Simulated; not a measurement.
# SiH3+ (triplet): trial inputs and their diagnosis at scale of all distances = 0.880

2 inputs are run for SiH3+ (triplet) as typed; the log has to tell whether the result can be used and what must change.

The runs use an electronic-structure code, Gaussian basis; the settings change from run to run.

13 further runs of the same task are left out: 10 that didn't finish, 3 set aside as unsound or not needed.

**1. The geometry**

The geometry derives from a PBE0/def2-TZVP stationary point (not a proven minimum). All distances are scaled together.

4 atoms, charge 1, spin multiplicity 3.

Atoms are counted from 1 here; the program's logs count them from 0.

Bond lengths: Si1–H2 1.313 Å, Si1–H3 1.491 Å, Si1–H4 1.491 Å, H3–H4 0.773 Å. Angles: H2–Si1–H3 105.3°, H2–Si1–H4 105.3°, H3–Si1–H4 30.1°, Si1–H3–H4 75.0°, Si1–H4–H3 75.0°.

Coordinates:

```xyz
4
H3Si
Si    0.0000    0.0595   -0.0693
H     0.0000   -1.0784   -0.7246
H     0.3866   -0.2902    1.3273
H    -0.3866   -0.2902    1.3273
```

**2. Input 1**

in.yaml

```yaml
crystal:
  periodic: [false, false, false]
  atoms:
    - {symbol: Si, position_ang: [0.000000, 0.031504, -0.036656]}
    - {symbol: H, position_ang: [0.000000, -0.570709, -0.383474]}
    - {symbol: H, position_ang: [0.204590, -0.153569, 0.702429]}
    - {symbol: H, position_ang: [-0.204590, -0.153569, 0.702429]}
basis:
  gaussian: {orbitals: cc-pVDZ}
total_charge: 1
magnetization: {spin_polarized: false, initial_magnetization: 2}
correlation: {active_space: {ras: {orbitals: [2, 2, 24], electrons: 6, max_holes: 2, max_particles: 2}, fixed_orbitals: true}}
accuracy: high
output: {forces: true}
```

The run is started by

```bash
dft run in.yaml --threads 1 --pin off --events-out ev --progress --plain --max-ram 2393MiB
```

What it wrote:

```text
Functional definition: HF
  name "HF"
  cite "Fock, Z. Phys. 61, 126 (1930) doi:10.1007/BF01340294"
  parent pbe
  exchange = exact_x
  correlation = 0
663 factors; integrals over basis functions are off by at most 3.5e-9 eV
mean field evaluation 1: about -7835.3390 eV, gradient 1.7e1 eV
mean field evaluation 2: about -7835.3661 eV, gradient 1.7e1 eV
mean field evaluation 4: about -7836.8661 eV, gradient 1.0e0 eV
mean field evaluation 8: about -7836.8792 eV, gradient 8.9e-4 eV
mean field -7836.87916474 eV, -287.9999972766 hartree, gradient 3.6e-8 eV, S^2 2.000000; 0 other end points of the search recorded, 0 dependent functions left out
reference -7836.87916474 eV, -287.9999972766 hartree; 9, 7 occupied and 24, 26 virtual orbitals, 663 factors
state -7839.54416904 eV, -288.0979343784 hartree
the calculation of the forces begins
Total energy: -7839.54416904 eV, -288.0979343784 hartree
Atom 0 at     0.000000     0.031504    -0.036656 Å, force    -0.000000   137.898532   -85.378402 eV/Å
Atom 1 at     0.000000    -0.570709    -0.383474 Å, force     0.000000  -102.367534   -60.036709 eV/Å
Atom 2 at     0.204590    -0.153569     0.702429 Å, force    56.789502   -17.765499    72.707555 eV/Å
Atom 3 at    -0.204590    -0.153569     0.702429 Å, force   -56.789502   -17.765499    72.707555 eV/Å
Dipole moment:     0.000000     0.062749     0.140422 e Å
```

Run time: 2 s. Hardware: 1 thread of Arm Neoverse N1, shared host.

What is wrong: The run converged, which proves nothing about the input. The coordinates are scaled by the bohr-ångström factor. The shortest distance is 0.41 Å, against 0.77 Å in the geometry of step 1. Its energy belongs to another geometry. Cure: restore the coordinates in ångström.

**3. Input 2**

in.yaml

```yaml
crystal:
  periodic: [false, false, false]
  atoms:
    - {symbol: Si, position_ang: [0.000000, 0.059532, -0.069266]}
    - {symbol: H, position_ang: [0.000000, -1.078437, -0.724630]}
    - {symbol: H, position_ang: [0.386602, -0.290190, 1.327341]}
    - {symbol: H, position_ang: [-0.386602, -0.290190, 1.327341]}
basis:
  gaussian: {orbitals: def2-TZVPP}
total_charge: 1
magnetization: {spin_polarized: false, initial_magnetization: 2}
correlation: {method: ccsdtq, electrons: all}
```

Launched as before.

What it wrote:

```text
Functional definition: HF
  name "HF"
  cite "Fock, Z. Phys. 61, 126 (1930) doi:10.1007/BF01340294"
  parent pbe
  exchange = exact_x
  correlation = 0
1027 factors; integrals over basis functions are off by at most 1.8e-7 eV
mean field evaluation 1: about -7896.6116 eV, gradient 1.2e1 eV
mean field evaluation 2: about -7896.6141 eV, gradient 1.2e1 eV
mean field evaluation 4: about -7897.5451 eV, gradient 1.0e0 eV
mean field evaluation 8: about -7897.5605 eV, gradient 1.4e-3 eV
mean field evaluation 16: about -7897.5605 eV, gradient 5.7e-6 eV
mean field -7897.56053851 eV, -290.2299966314 hartree, gradient 5.7e-6 eV, S^2 2.000000; 0 other end points of the search recorded, 0 dependent functions left out
reference -7897.56053851 eV, -290.2299966314 hartree; 9, 7 occupied and 75, 77 virtual orbitals, 1027 factors
Error: with its amplitudes the run needs 230.35 GiB of memory by its plan, which may be too low or too high, and 2.33 GiB are given
refused for memory
```

Wall time 3.9 s (1 thread of Arm Neoverse N1, shared host).

**Diagnosis.** The run was refused for memory. The method is too large for the memory allowed. Fix: freeze cores, shrink the basis or take a lower level.

**4. How the runs ended**

```csv
input,level,ended,cause,time
1,CISD/cc-pVDZ,converged,the coordinates are scaled by the bohr-ångström factor,2 s
2,CCSDTQ on ROHF/def2-TZVPP,out of memory,the method is too large for the memory allowed,3.9 s
```

1 converged, 1 out of memory. The input that converges on a wrong geometry or spin is the dangerous one: no error points at it, so geometry and ⟨S²⟩ have to be checked.
